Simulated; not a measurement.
**Si2N (quartet): one geometry, many settings**

What do other methods and options give for Si2N (quartet) at this geometry, and how long do they take?

Program: an electronic-structure code, Gaussian basis. Level of theory: the settings change from run to run. These are calculated values, not measurements.

22 further runs of the same task are left out: 1 for a known fault of the program, 10 that didn't finish, 11 set aside as unsound or not needed. Runs told in other sessions of the task aren't counted.

## Step 1: What is computed

The geometry is a PBE0/def2-TZVP stationary point (not a proven minimum).

3 atoms, charge 0, spin multiplicity 4.

Atoms are counted from 1 here; the program's logs count them from 0.

Bond lengths: N1–Si2 1.661 Å, Si2–Si3 2.244 Å. Angles: N1–Si2–Si3 180.0°.

Coordinates:

```xyz
3
NSi2
N     0.0000    0.0000   -1.8549
Si    0.0000    0.0000   -0.1944
Si    0.0000    0.0000    2.0493
```

## Step 2: NEVPT2(3,7)/6-31G

in.yaml

```yaml
crystal:
  periodic: [false, false, false]
  atoms:
    - {symbol: N, position_ang: [0.000000, 0.000000, -1.854900]}
    - {symbol: Si, position_ang: [0.000000, 0.000000, -0.194400]}
    - {symbol: Si, position_ang: [0.000000, 0.000000, 2.049300]}
basis:
  gaussian: {orbitals: 6-31G}
magnetization: {spin_polarized: false, initial_magnetization: 3}
correlation: {method: sc_nevpt2, electrons: outside_noble_gas, active_space: {window: {electrons: 3, orbitals: 7}, states: [{multiplicity: 4, weights: [1, 1, 1, 1]}], root: 2}}
accuracy: high
```

On the command line:

```console
$ dft run in.yaml --threads 1 --pin off --events-out ev --progress --plain --max-ram 2393MiB
```

What it wrote, cut to the lines that bear on the results:

```text
Functional definition: HF
  name "HF"
  cite "Fock, Z. Phys. 61, 126 (1930) doi:10.1007/BF01340294"
  parent pbe
[...]
733 factors; integrals over basis functions are off by at most 3.2e-9 eV
[...]
mean field -17198.05261832 eV, -632.0167764645 hartree, gradient 7.6e-8 eV, S^2 3.750000; 16 other end points of the search recorded, 0 dependent functions left out
reference -17198.05261832 eV, -632.0167764645 hartree; 19, 16 occupied and 16, 19 virtual orbitals, 733 factors
state -17198.12182578 eV, -632.0193197917 hartree
state -17195.64636418 eV, -631.9283482557 hartree
state -17195.22013263 eV, -631.9126845353 hartree
state -17195.07353056 eV, -631.9072970087 hartree
state -17198.12182578 eV, -632.0193197917 hartree; corrected -17203.03417738 eV, -632.1998453832 hartree
state -17195.64636418 eV, -631.9283482557 hartree; corrected -17200.10201264 eV, -632.0920903167 hartree
state -17195.22013263 eV, -631.9126845353 hartree; corrected -17199.87215080 eV, -632.0836430499 hartree
state -17195.07353056 eV, -631.9072970087 hartree; corrected -17200.16605624 eV, -632.0944438755 hartree
state -17198.14345366 eV, -632.0201146018 hartree
state -17195.65376561 eV, -631.9286202533 hartree
state -17195.32908609 eV, -631.9166885013 hartree
state -17194.90422201 eV, -631.9010750341 hartree
state -17198.14345366 eV, -632.0201146018 hartree; corrected -17202.70509075 eV, -632.1877516726 hartree
state -17195.65376561 eV, -631.9286202533 hartree; corrected -17199.98201031 eV, -632.0876803124 hartree
state -17195.32908609 eV, -631.9166885013 hartree; corrected -17199.54521983 eV, -632.0716285582 hartree
state -17194.90422201 eV, -631.9010750341 hartree; corrected -17199.04990960 eV, -632.0534262432 hartree
state -17198.12182578 eV, -632.0193197917 hartree; corrected -17203.03417738 eV, -632.1998453832 hartree
state -17195.64636418 eV, -631.9283482557 hartree; corrected -17200.10201264 eV, -632.0920903167 hartree
state -17195.22013263 eV, -631.9126845353 hartree; corrected -17199.87215080 eV, -632.0836430499 hartree
state -17195.07353056 eV, -631.9072970087 hartree; corrected -17200.16605624 eV, -632.0944438755 hartree
Total energy: -17199.87215080 eV, -632.0836430499 hartree
```

Run time: 14 s. Hardware: 1 thread of Arm Neoverse V1, shared host.

From the report: 8 determinants; active occupations (of the averaged states) 1.00, 0.85, 0.40, 0.38, 0.25, 0.12, 0.00.

## Step 3: MP2 on UHF/cc-pVDZ

in.yaml

```yaml
crystal:
  periodic: [false, false, false]
  atoms:
    - {symbol: N, position_ang: [0.000000, 0.000000, -1.854900]}
    - {symbol: Si, position_ang: [0.000000, 0.000000, -0.194400]}
    - {symbol: Si, position_ang: [0.000000, 0.000000, 2.049300]}
basis:
  gaussian: {orbitals: cc-pVDZ, fitting: {mean_field: def2-universal-jkfit}}
magnetization: {spin_polarized: true, initial_magnetization: 3}
hamiltonian: {pseudopotentials: {relativity: scalar}}
correlation: {method: mp2, electrons: all}
accuracy: high
```

Same command.

What it wrote, cut to the lines that bear on the results:

```text
Functional definition: HF
  name "HF"
  cite "Fock, Z. Phys. 61, 126 (1930) doi:10.1007/BF01340294"
  parent pbe
[...]
333 factors; integrals over basis functions are off by at most 1.8e-2 eV
[...]
mean field -17232.08792513 eV, -633.2675509197 hartree, gradient 5.0e-8 eV, S^2 4.079795; 14 other end points of the search recorded, 0 dependent functions left out
reference -17232.08792513 eV, -633.2675509197 hartree; 19, 16 occupied and 31, 34 virtual orbitals, 333 factors
second order -7.05543973 eV of doubles, -0.00000000 eV of singles
Total energy: -17239.14336486 eV, -633.5268335476 hartree
Relativity: scalar
```

Run time: 4.7 s. Hardware: 1 thread of Arm Neoverse V1, shared host.

From the report: ⟨S²⟩ of the determinant 4.080 (pure quartet: 3.75).

## Step 4: CCSD on ROHF/cc-pVDZ

in.yaml

```yaml
crystal:
  periodic: [false, false, false]
  atoms:
    - {symbol: N, position_ang: [0.000000, 0.000000, -1.854900]}
    - {symbol: Si, position_ang: [0.000000, 0.000000, -0.194400]}
    - {symbol: Si, position_ang: [0.000000, 0.000000, 2.049300]}
basis:
  gaussian: {orbitals: cc-pVDZ, point_charges: [{charge: 1.00, position_ang: [4.552, 0.459, 0.576]}]}
magnetization: {spin_polarized: false, initial_magnetization: 3}
hamiltonian: {pseudopotentials: {relativity: scalar}}
correlation: {method: ccsd, electrons: all, diis_vectors: 12}
scf: {lower_state_search: off}
```

Same command.

What it wrote, cut to the lines that bear on the results:

```text
Functional definition: HF
  name "HF"
  cite "Fock, Z. Phys. 61, 126 (1930) doi:10.1007/BF01340294"
  parent pbe
[...]
506 factors; integrals over basis functions are off by at most 6.8e-4 eV
[...]
mean field -17231.50354630 eV, -633.2460753938 hartree, gradient 7.9e-6 eV, S^2 3.750000; 0 other end points of the search recorded, 0 dependent functions left out
reference -17231.50354630 eV, -633.2460753938 hartree; 19, 16 occupied and 31, 34 virtual orbitals, 506 factors
second order -7.99804839 eV of doubles, -0.13194012 eV of singles
cycle   1  -8.48945887 eV  change   -3.6e-1 eV  update   1.3e-1
[...]
cycle  14  -9.01970630 eV  change    8.2e-6 eV  update   1.7e-5
Total energy: -17240.52325260 eV, -633.5775434867 hartree
Relativity: scalar
Checks for a lower state left out: stability, starts, cluster_reference, orbital_swaps, neighbouring_geometries, increment
```

Run time: 7 s. Hardware: 1 thread of Arm Neoverse V1, shared host.

From the report: correlation -9.0197 eV; T1 0.027; largest double amplitude 0.06.

## Step 5: CCSD on UHF/def2-SVP

in.yaml

```yaml
crystal:
  periodic: [false, false, false]
  atoms:
    - {symbol: N, position_ang: [0.000000, 0.000000, -1.854900]}
    - {symbol: Si, position_ang: [0.000000, 0.000000, -0.194400]}
    - {symbol: Si, position_ang: [0.000000, 0.000000, 2.049300]}
basis:
  gaussian: {orbitals: def2-SVP, fitting: {mean_field: def2-universal-jkfit}}
magnetization: {spin_polarized: true, initial_magnetization: 3}
correlation: {method: ccsd, electrons: outside_noble_gas}
```

The command is unchanged.

What it wrote, cut to the lines that bear on the results:

```text
Functional definition: HF
  name "HF"
  cite "Fock, Z. Phys. 61, 126 (1930) doi:10.1007/BF01340294"
  parent pbe
[...]
333 factors; integrals over basis functions are off by at most 7.3e-2 eV
[...]
mean field -17195.18141849 eV, -631.9112618170 hartree, gradient 2.6e-6 eV, S^2 4.083834; 19 other end points of the search recorded, 0 dependent functions left out
determinant -17195.18141849 eV, -631.9112618170 hartree, with singles and doubles -17203.13774497 eV, -632.2036514221 hartree
determinant -17194.50020453 eV, -631.8862276655 hartree, with singles and doubles -17202.92694012 eV, -632.1959044868 hartree
determinant -17194.49513066 eV, -631.8860412043 hartree, with singles and doubles -17202.85576061 eV, -632.1932886879 hartree
determinant -17192.75320066 eV, -631.8220264577 hartree, with singles and doubles -17200.22918380 eV, -632.0967637707 hartree
[...]
determinant -17192.07996840 eV, -631.7972856285 hartree, with singles and doubles -17200.31419681 eV, -632.0998879412 hartree
determinant -17195.18141849 eV, -631.9112618170 hartree, with singles and doubles -17203.16382054 eV, -632.2046096814 hartree
determinant -17194.50020453 eV, -631.8862276655 hartree, with singles and doubles -17202.97672887 eV, -632.1977341896 hartree
determinant -17194.49513066 eV, -631.8860412043 hartree, with singles and doubles -17202.91327497 eV, -632.1954023019 hartree
11 core orbitals not correlated: weight in the atoms' cores, before any rotation towards them, 1.000 or more for the frozen orbitals, at most 0.000 for the correlated occupied ones
reference -17195.18141849 eV, -631.9112618170 hartree; 8, 5 occupied and 31, 34 virtual orbitals, 333 factors
second order -6.56835521 eV of doubles, -0.00000000 eV of singles
cycle   1  -7.98240422 eV  change   -2.2e-6 eV  update   3.1e-6
Total energy: -17203.16382272 eV, -632.2046097615 hartree
```

It took 18 s on 1 thread of Arm Neoverse V1, shared host.

From the report: ⟨S²⟩ of the determinant 4.084 (pure quartet: 3.75); correlation -7.9824 eV; T1 0.059; largest double amplitude 0.09.

## Step 6: CCSDT(Q)/B on ROHF/STO-3G

in.yaml

```yaml
crystal:
  periodic: [false, false, false]
  atoms:
    - {symbol: N, position_ang: [0.000000, 0.000000, -1.854900]}
    - {symbol: Si, position_ang: [0.000000, 0.000000, -0.194400]}
    - {symbol: Si, position_ang: [0.000000, 0.000000, 2.049300]}
basis:
  gaussian: {orbitals: STO-3G}
magnetization: {spin_polarized: false, initial_magnetization: 3}
correlation: {method: ccsdt_q_b, electrons: valence}
accuracy: high
```

Same command.

What it wrote, cut to the lines that bear on the results:

```text
Functional definition: HF
  name "HF"
  cite "Fock, Z. Phys. 61, 126 (1930) doi:10.1007/BF01340294"
  parent pbe
[...]
398 factors; integrals over basis functions are off by at most 8.9e-9 eV
[...]
mean field -16998.59806967 eV, -624.6869569967 hartree, gradient 1.6e-8 eV, S^2 3.750000; 24 other end points of the search recorded, 0 dependent functions left out
[...]
determinant -16998.59806967 eV, -624.6869569967 hartree, with singles and doubles -17002.75440573 eV, -624.8396995298 hartree
determinant -16998.47565336 eV, -624.6824582802 hartree, with singles and doubles -17002.66458016 eV, -624.8363985009 hartree
determinant -16998.32957931 eV, -624.6770901581 hartree, with singles and doubles -17002.70691686 eV, -624.8379543459 hartree
determinant -16997.34441925 eV, -624.6408861936 hartree, with singles and doubles -17003.01115765 eV, -624.8491349888 hartree
[...]
determinant -16997.06595954 eV, -624.6306529880 hartree, with singles and doubles -17003.11043275 eV, -624.8527832813 hartree
determinant -16996.88815912 eV, -624.6241189430 hartree, with singles and doubles -17002.98894108 eV, -624.8483185450 hartree
[...]
unrestricted determinant -16999.70923077 eV, -624.7277914142 hartree, S^2 4.2575
11 core orbitals not correlated: weight in the atoms' cores, before any rotation towards them, 0.999 or more for the frozen orbitals, at most 0.000 for the correlated occupied ones
reference -16997.06595954 eV, -624.6306529880 hartree; 8, 5 occupied and 4, 7 virtual orbitals, 398 factors
second order -6.45995029 eV of doubles, -0.19420538 eV of singles
cycle   1  -4.87379261 eV  change     1.1e0 eV  update   2.4e-1
[...]
cycle  41  -6.44975106 eV  change   -1.4e-9 eV  update   1.3e-9
perturbative correction -0.09110986 eV, -0.0033482256 hartree
WARN: these amplitudes may be one of several solutions (largest doubles amplitude 0.14, level shift 1.61 eV)
Total energy: -17003.60682046 eV, -624.8710251932 hartree
```

Run time: 11 s. Hardware: 1 thread of Arm Neoverse V1, shared host.

From the report: correlation -6.5409 eV; T1 0.057; largest double amplitude 0.14. The report flags that the cluster equations may have other roots.

## Step 7: BCCD on UHF/cc-pVDZ

in.yaml

```yaml
crystal:
  periodic: [false, false, false]
  atoms:
    - {symbol: N, position_ang: [0.000000, 0.000000, -1.854900]}
    - {symbol: Si, position_ang: [0.000000, 0.000000, -0.194400]}
    - {symbol: Si, position_ang: [0.000000, 0.000000, 2.049300]}
basis:
  gaussian: {orbitals: cc-pVDZ}
magnetization: {spin_polarized: true, initial_magnetization: 3}
correlation: {method: bccd, electrons: outside_noble_gas}
```

Launched as before.

What it wrote, cut to the lines that bear on the results:

```text
Functional definition: HF
  name "HF"
  cite "Fock, Z. Phys. 61, 126 (1930) doi:10.1007/BF01340294"
  parent pbe
[...]
506 factors; integrals over basis functions are off by at most 6.8e-4 eV
[...]
mean field -17201.79332141 eV, -632.1542447676 hartree, gradient 1.9e-6 eV, S^2 4.078365; 21 other end points of the search recorded, 0 dependent functions left out
determinant -17201.79332141 eV, -632.1542447676 hartree, with singles and doubles -17209.85159685 eV, -632.4503809280 hartree
determinant -17201.07458579 eV, -632.1278317205 hartree, with singles and doubles -17209.59810992 eV, -632.4410654550 hartree
determinant -17199.35188445 eV, -632.0645236143 hartree, with singles and doubles -17206.90632714 eV, -632.3421442625 hartree
determinant -17199.00807040 eV, -632.0518886806 hartree, with singles and doubles -17207.22126008 eV, -632.3537178346 hartree
[...]
determinant -17198.67162047 eV, -632.0395243741 hartree, with singles and doubles -17206.98965444 eV, -632.3452064841 hartree
determinant -17201.79332141 eV, -632.1542447676 hartree, with singles and doubles -17209.87619291 eV, -632.4512848163 hartree
determinant -17201.07458579 eV, -632.1278317205 hartree, with singles and doubles -17209.64488394 eV, -632.4427843685 hartree
11 core orbitals not correlated: weight in the atoms' cores, before any rotation towards them, 1.000 or more for the frozen orbitals, at most 0.000 for the correlated occupied ones
reference -17201.79332141 eV, -632.1542447676 hartree; 8, 5 occupied and 31, 34 virtual orbitals, 506 factors
second order -6.66105343 eV of doubles, -0.00000000 eV of singles
cycle   1  -8.01300514 eV  change    7.0e-2 eV  update   4.1e-2
[...]
cycle  15  -8.02559564 eV  change   -3.8e-6 eV  update   4.5e-6
WARN: the results are in doubt because among natural orbitals full CI differs from the method by -0.096 eV
Total energy: -17209.81891705 eV, -632.4491799675 hartree
In doubt: among natural orbitals full CI differs from the method by -0.096 eV
```

Wall time 22 s (1 thread of Arm Neoverse V1, shared host).

From the report: ⟨S²⟩ of the determinant 4.078 (pure quartet: 3.75); correlation -8.0256 eV; largest double amplitude 0.07. The program marks this result as in doubt; its last lines say why.

## Step 8: NEVPT4(SD)(11,8)/6-31G

in.yaml

```yaml
crystal:
  periodic: [false, false, false]
  atoms:
    - {symbol: N, position_ang: [0.000000, 0.000000, -1.854900]}
    - {symbol: Si, position_ang: [0.000000, 0.000000, -0.194400]}
    - {symbol: Si, position_ang: [0.000000, 0.000000, 2.049300]}
basis:
  gaussian: {orbitals: 6-31G}
magnetization: {spin_polarized: false, initial_magnetization: 3}
correlation: {method: fic_nevpt4_sd, electrons: valence, active_space: {window: {electrons: 11, orbitals: 8}}}
scf: {lower_state_search: off}
```

Same command.

What it wrote, cut to the lines that bear on the results:

```text
Functional definition: HF
  name "HF"
  cite "Fock, Z. Phys. 61, 126 (1930) doi:10.1007/BF01340294"
  parent pbe
[...]
412 factors; integrals over basis functions are off by at most 8.6e-5 eV
[...]
mean field -17196.92929502 eV, -631.9754950945 hartree, gradient 2.6e-6 eV, S^2 3.750000; 0 other end points of the search recorded, 0 dependent functions left out
reference -17196.92929502 eV, -631.9754950945 hartree; 19, 16 occupied and 16, 19 virtual orbitals, 412 factors
state -17199.24340610 eV, -632.0605371084 hartree
state -17199.24340610 eV, -632.0605371084 hartree; corrected -17203.44731711 eV, -632.2150279883 hartree
Total energy: -17203.44731711 eV, -632.2150279883 hartree
Checks for a lower state left out: stability, starts, cluster_reference, orbital_swaps, neighbouring_geometries, increment
```

Run time: 4.1 s. Hardware: 1 thread of Arm Neoverse V1, shared host.

From the report: 280 determinants; active occupations 2.00, 2.00, 1.99, 1.86, 1.01, 1.00, 1.00, 0.15.

## Step 9: HF (ROHF)/def2-mTZVP

in.yaml

```yaml
crystal:
  periodic: [false, false, false]
  atoms:
    - {symbol: N, position_ang: [0.000000, 0.000000, -1.854900]}
    - {symbol: Si, position_ang: [0.000000, 0.000000, -0.194400]}
    - {symbol: Si, position_ang: [0.000000, 0.000000, 2.049300]}
basis:
  gaussian: {orbitals: def2-mTZVP}
magnetization: {spin_polarized: false, initial_magnetization: 3}
hamiltonian: {xc: hf}
accuracy: high
output: {forces: true, orbitals: {seedname: orbitals}}
```

Launched as before.

What it wrote, cut to the lines that bear on the results:

```text
Functional definition: HF
  name "HF"
  cite "Fock, Z. Phys. 61, 126 (1930) doi:10.1007/BF01340294"
  parent pbe
[...]
992 factors; integrals over basis functions are off by at most 1.3e-8 eV
[...]
mean field -17201.45116360 eV, -632.1416706999 hartree, gradient 2.2e-8 eV, S^2 3.750000; 6 other end points of the search recorded, 0 dependent functions left out
[...]
reference -17201.45116360 eV, -632.1416706999 hartree; 19, 16 occupied and 44, 47 virtual orbitals, 992 factors
Total energy: -17201.45116360 eV, -632.1416706999 hartree
Atom 0 at     0.000000     0.000000    -1.854900 Å, force     0.000000     0.000000     1.862663 eV/Å
Atom 1 at     0.000000     0.000000    -0.194400 Å, force    -0.000000    -0.000000    -2.445186 eV/Å
Atom 2 at     0.000000     0.000000     2.049300 Å, force    -0.000000    -0.000000     0.582523 eV/Å
Dipole moment:    -0.000000     0.000000     0.514735 e Å
```

Wall time 6 s (1 thread of Arm Neoverse V1, shared host).

## Step 10: CASSCF(7,5)/cc-pVDZ

in.yaml

```yaml
crystal:
  periodic: [false, false, false]
  atoms:
    - {symbol: N, position_ang: [0.000000, 0.000000, -1.854900]}
    - {symbol: Si, position_ang: [0.000000, 0.000000, -0.194400]}
    - {symbol: Si, position_ang: [0.000000, 0.000000, 2.049300]}
basis:
  gaussian: {orbitals: cc-pVDZ, point_charges: [{charge: 1.00, position_ang: [4.910, 0.584, -0.218]}]}
magnetization: {spin_polarized: false, initial_magnetization: 3}
correlation: {active_space: {window: {electrons: 7, orbitals: 5}}}
```

The command is unchanged.

What it wrote, cut to the lines that bear on the results:

```text
Functional definition: HF
  name "HF"
  cite "Fock, Z. Phys. 61, 126 (1930) doi:10.1007/BF01340294"
  parent pbe
[...]
506 factors; integrals over basis functions are off by at most 6.8e-4 eV
[...]
mean field -17201.23450949 eV, -632.1337088082 hartree, gradient 4.7e-6 eV, S^2 3.750000; 12 other end points of the search recorded, 0 dependent functions left out
reference -17201.23450949 eV, -632.1337088082 hartree; 19, 16 occupied and 31, 34 virtual orbitals, 506 factors
state -17201.23770166 eV, -632.1338261184 hartree
Total energy: -17201.23770166 eV, -632.1338261184 hartree
```

It took 11 s on 1 thread of Arm Neoverse V1, shared host.

From the report: 10 determinants; active occupations 2.00, 2.00, 1.00, 1.00, 1.00.

## Step 11: The runs in one table

 † marks a result that the program doubts.

| level | correlated | functions | energy (eV) | time |
| --- | --- | --- | --- | --- |
| NEVPT2(3,7)/6-31G (excited root 2 of an average) | outside noble gas | 35 | -17199.8722 | 14 s |
| MP2 on UHF/cc-pVDZ (relativity set) | all | 50 | -17239.1434 | 4.7 s |
| CCSD on ROHF/cc-pVDZ (beside a point charge, relativity set) | all | 50 | -17240.5233 | 7 s |
| CCSD on UHF/def2-SVP | outside noble gas | 50 | -17203.1638 | 18 s |
| CCSDT(Q)/B on ROHF/STO-3G † | valence | 23 | -17003.6068 | 11 s |
| BCCD on UHF/cc-pVDZ † | outside noble gas | 50 | -17209.8189 | 22 s |
| NEVPT4(SD)(11,8)/6-31G | valence | 35 | -17203.4473 | 4.1 s |
| HF (ROHF)/def2-mTZVP |  | 63 | -17201.4512 | 6 s |
| CASSCF(7,5)/cc-pVDZ (beside a point charge) |  | 50 | -17201.2377 | 11 s |

## Step 12: Outcome

| quantity | value |
| --- | --- |
| runs | 9 |
| quickest | NEVPT4(SD)(11,8)/6-31G, 4.1 s |
| slowest | BCCD on UHF/cc-pVDZ †, 22 s |

Total energies in different bases, with other cores or another treatment of relativity can't be set against each other. BCCD on UHF/cc-pVDZ † took 5 times as long as NEVPT4(SD)(11,8)/6-31G; the jobs differ in more than the method.
